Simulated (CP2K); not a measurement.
# SF4 (sulfur tetrafluoride) at PBE/TZV2P-MOLOPT-PBE-GTH (core potential)

What is the energy change on altering one bond length of SF4 (sulfur tetrafluoride) at PBE/TZV2P-MOLOPT-PBE-GTH (core potential)? 

Program for the calculation: CP2K 2026.2.

2 further runs of the same task are left out: 2 set aside as unsound or not needed.

**Measured values to compare with.**

NIST CCCBDB quotes, for the gas: dipole moment 0.63 D.

The runs below are set against these values where they give the same quantity.

### Step 1. The molecule

The species is SF4 (5 atoms), meant as a singlet with charge 0. SMILES: `FS(F)(F)F`. The shape is that of a PBE0-D4/def2-TZVP optimisation.

Bond lengths: F1–S2 1.553 Å, S2–F3 1.649 Å, S2–F4 1.649 Å, S2–F5 1.553 Å. Angles: F1–S2–F3 87.6°, F1–S2–F4 87.6°, F1–S2–F5 101.3°, F3–S2–F4 172.5°, F3–S2–F5 87.6°, F4–S2–F5 87.6°.

### Step 2. A single-point energy at PBE/TZV2P-MOLOPT-PBE-GTH (core potential)

qs.inp reads:

```
&GLOBAL
  PROJECT_NAME qs
  RUN_TYPE ENERGY
  PRINT_LEVEL MEDIUM
&END GLOBAL

&FORCE_EVAL
  METHOD QS
  &DFT
    BASIS_SET_FILE_NAME BASIS_MOLOPT_UZH
    POTENTIAL_FILE_NAME POTENTIAL_UZH
    CHARGE 0
    MULTIPLICITY 1
    &QS
      METHOD GPW
      EPS_DEFAULT 1.0E-10
    &END QS
    &MGRID
      CUTOFF 400
      REL_CUTOFF 50
      NGRIDS 4
    &END MGRID
    &POISSON
      PERIODIC NONE
      POISSON_SOLVER MULTIPOLE
    &END POISSON
    &SCF
      SCF_GUESS ATOMIC
      EPS_SCF 1.0E-06
      MAX_SCF 100
      ADDED_MOS 3
      &DIAGONALIZATION
        ALGORITHM STANDARD
      &END DIAGONALIZATION
      &MIXING
        METHOD DIRECT_P_MIXING
        ALPHA 0.4
      &END MIXING
    &END SCF
    &XC
      &XC_FUNCTIONAL PBE
      &END XC_FUNCTIONAL
    &END XC
    &PRINT
      &MOMENTS
        PERIODIC F
        REFERENCE COM
        MAX_MOMENT 1
      &END MOMENTS
      &MO ON
        ENERGIES T
        OCCUPATION_NUMBERS T
        NDIGITS 6
        &EACH
          QS_SCF 0
        &END EACH
        ADD_LAST NUMERIC
      &END MO
      &HIRSHFELD OFF
      &END HIRSHFELD
    &END PRINT
  &END DFT
  &SUBSYS
    &CELL
      ABC [angstrom] 10 8.6 9
      PERIODIC NONE
    &END CELL
    &COORD
      UNIT bohr
      F     -1.0605143    -0.4308576     2.2162708
      S      0.1209425    -0.6753881    -0.4592034
      F      2.9039421    -0.8730535     0.9286114
      F     -2.7213946    -0.1460758    -1.6217630
      F      0.7570243     2.1251860    -1.0641048
    &END COORD
    &TOPOLOGY
      &CENTER_COORDINATES
      &END CENTER_COORDINATES
    &END TOPOLOGY
    &KIND F
      BASIS_SET TZV2P-MOLOPT-PBE-GTH-q7
      POTENTIAL GTH-PBE-q7
    &END KIND
    &KIND S
      BASIS_SET TZV2P-MOLOPT-PBE-GTH-q6
      POTENTIAL GTH-PBE-q6
    &END KIND
  &END SUBSYS
&END FORCE_EVAL
```

Started as:

```console
OMP_NUM_THREADS=1 cp2k.psmp qs.inp > qs.out
```

What it wrote:

```text
CP2K| version string:                                       CP2K version 2026.2
[...]
 GLOBAL| Method name                                                        CP2K
[...]
 GLOBAL| Run type                                                         ENERGY
[...]
 DFT| Spin restricted Kohn-Sham (RKS) calculation                            RKS
 DFT| Multiplicity                                                             1
[...]
 DFT| Charge                                                                   0
[...]
 FUNCTIONAL| PBE:
 QS| Method:                                                                 GPW
[...]
 QS| Density cutoff [a.u.]:                                                200.0
[...]
 QS| Relative density cutoff [a.u.]:                                        25.0
[...]
                             - Atoms:                                          5
[...]
                             - Spherical basis functions:                    145
[...]
 Number of electrons:                                                         34
[...]
     1 P_Mix/Diag. 0.40E+00    1.5     0.87692435      -107.5308312136 -1.08E+02
[...]
    15 DIIS/Diag.  0.23E-06    1.6     0.00000014      -107.1597424940 -1.80E-12
  *** SCF run converged in    15 steps ***
[...]
  Overlap energy of the core charge distribution:               0.00000001529105
  Self energy of the core charge distribution:               -281.58605196823453
  Core Hamiltonian energy:                                     78.11133292057339
  Hartree energy:                                             117.29396597355361
  Exchange-correlation energy:                                -20.97898943514670
  Total energy:                                              -107.15974249396319
[...]
                     Mulliken Population Analysis
 #  Atom  Element  Kind  Atomic population                           Net charge
       1     F        1          7.144933                             -0.144933
       2     S        2          5.110752                              0.889248
       3     F        1          7.299611                             -0.299611
       4     F        1          7.299860                             -0.299860
       5     F        1          7.144844                             -0.144844
 # Total charge                             34.000000                 -0.000000
[...]
  Dipole moment [Debye]
    X=  0.8154820E-01 Y= -0.4379861E+00 Z= -0.3028519E+00  Total=      0.5387033
 ENERGY| Total FORCE_EVAL ( QS ) energy [hartree]           -107.159742493963194
[...]
```

It took 27 s on 1 thread of Intel Xeon Platinum 8259CL at 2.50GHz (Skylake/Cascade Lake), shared host; peak memory 0.73 GiB.

### Step 3. The distorted shape at the same level

molecule.xyz reads:

```xyz
5

F     -0.611700    -0.450345     1.220825
S      0.013500    -0.579745    -0.194975
F      1.486200    -0.684345     0.539425
F     -1.490600    -0.299645    -0.810175
F      0.400600     1.124600    -0.563100
```

qs.inp reads:

```
&GLOBAL
 PROJECT_NAME qs
 RUN_TYPE ENERGY
 PRINT_LEVEL MEDIUM
&END GLOBAL

&FORCE_EVAL
 METHOD QUICKSTEP
 &DFT
  BASIS_SET_FILE_NAME BASIS_MOLOPT_UZH
  POTENTIAL_FILE_NAME POTENTIAL_UZH
  &QS
   METHOD GPW
   EPS_DEFAULT 1.0E-10
  &END QS
  &MGRID
   CUTOFF 400
   REL_CUTOFF 50
   NGRIDS 4
  &END MGRID
  &POISSON
   PERIODIC NONE
   POISSON_SOLVER MULTIPOLE
  &END POISSON
  &SCF
   SCF_GUESS ATOMIC
   EPS_SCF 1.0E-06
   MAX_SCF 150
   ADDED_MOS 10
   &DIAGONALIZATION
    ALGORITHM STANDARD
   &END DIAGONALIZATION
   &MIXING
    METHOD DIRECT_P_MIXING
    ALPHA 0.4
   &END MIXING
  &END SCF
  &XC
   &XC_FUNCTIONAL PBE
   &END XC_FUNCTIONAL
  &END XC
  &PRINT
   &MOMENTS
    PERIODIC F
    REFERENCE COM
    MAX_MOMENT 1
   &END MOMENTS
   &MO ON
    ENERGIES T
    OCCUPATION_NUMBERS T
    NDIGITS 6
    &EACH
     QS_SCF 0
    &END EACH
    ADD_LAST NUMERIC
   &END MO
   &HIRSHFELD OFF
   &END HIRSHFELD
  &END PRINT
 &END DFT
 ! structure
 &SUBSYS
  &CELL
   ABC 10 8.8 9
   PERIODIC NONE
  &END CELL
  &TOPOLOGY
   COORD_FILE_NAME molecule.xyz
   COORD_FILE_FORMAT XYZ
   &CENTER_COORDINATES
   &END CENTER_COORDINATES
  &END TOPOLOGY
  &KIND F
   BASIS_SET TZV2P-MOLOPT-PBE-GTH-q7
   POTENTIAL GTH-PBE-q7
  &END KIND
  &KIND S
   BASIS_SET TZV2P-MOLOPT-PBE-GTH-q6
   POTENTIAL GTH-PBE-q6
  &END KIND
 &END SUBSYS
&END FORCE_EVAL
```

Started as:

```console
OMP_NUM_THREADS=1 cp2k.psmp -i qs.inp -o qs.out
```

What it wrote:

```text
CP2K| version string:                                       CP2K version 2026.2
[...]
 GLOBAL| Method name                                                        CP2K
[...]
 GLOBAL| Run type                                                         ENERGY
[...]
 DFT| Spin restricted Kohn-Sham (RKS) calculation                            RKS
 DFT| Multiplicity                                                             1
[...]
 DFT| Charge                                                                   0
[...]
 FUNCTIONAL| PBE:
 QS| Method:                                                                 GPW
[...]
 QS| Density cutoff [a.u.]:                                                200.0
[...]
 QS| Relative density cutoff [a.u.]:                                        25.0
[...]
                             - Atoms:                                          5
[...]
                             - Spherical basis functions:                    145
[...]
 Number of electrons:                                                         34
[...]
     1 P_Mix/Diag. 0.40E+00    1.5     0.87421010      -107.4007431899 -1.07E+02
[...]
    14 DIIS/Diag.  0.63E-06    1.6     0.00000085      -107.1482689761 -6.32E-10
  *** SCF run converged in    14 steps ***
[...]
  Overlap energy of the core charge distribution:               0.00000000819389
  Self energy of the core charge distribution:               -281.58605196823453
  Core Hamiltonian energy:                                     77.75640651605013
  Hartree energy:                                             117.55658949530836
  Exchange-correlation energy:                                -20.87521302742346
  Total energy:                                              -107.14826897610564
[...]
                     Mulliken Population Analysis
 #  Atom  Element  Kind  Atomic population                           Net charge
       1     F        1          7.126721                             -0.126721
       2     S        2          5.047051                              0.952949
       3     F        1          7.273618                             -0.273618
       4     F        1          7.273821                             -0.273821
       5     F        1          7.278790                             -0.278790
 # Total charge                             34.000000                 -0.000000
[...]
  Dipole moment [Debye]
    X= -0.1955051E+00 Y= -0.1440754E+01 Z=  0.2244136E-01  Total=      1.4541310
 ENERGY| Total FORCE_EVAL ( QS ) energy [hartree]           -107.148268976105641
[...]
```

Run time: 26 s. Hardware: 1 thread of Intel Xeon Platinum 8259CL at 2.50GHz (Skylake/Cascade Lake), shared host; peak memory 0.73 GiB.

### Step 4. What came out

Level: PBE/TZV2P-MOLOPT-PBE-GTH (core potential).

| quantity | value |
| --- | --- |
| first shape: total energy | -107.15974 Eh |
| first shape: dipole moment | 0.54 D |
| first shape: HOMO energy | -8.25 eV |
| first shape: LUMO energy | -2.98 eV |
| first shape: HOMO–LUMO gap | 5.27 eV |
| distorted shape: total energy | -107.14827 Eh |
| distorted shape: dipole moment | 1.45 D |
| distorted shape: HOMO energy | -8.65 eV |
| distorted shape: LUMO energy | -4.23 eV |
| distorted shape: HOMO–LUMO gap | 4.42 eV |
| energy change with the S2–F5 bond stretched from 1.553 to 1.786 Å | 0.312 eV |

In words: With the S2–F5 bond stretched from 1.553 to 1.786 Å the energy rises by 0.31 eV (30.1 kJ/mol). The first shape isn't relaxed at this level, so the change isn't measured from a minimum. Experiment gives 0.63 D for the dipole moment (NIST CCCBDB), so the computed value is 0.09 D (14 %) too low.
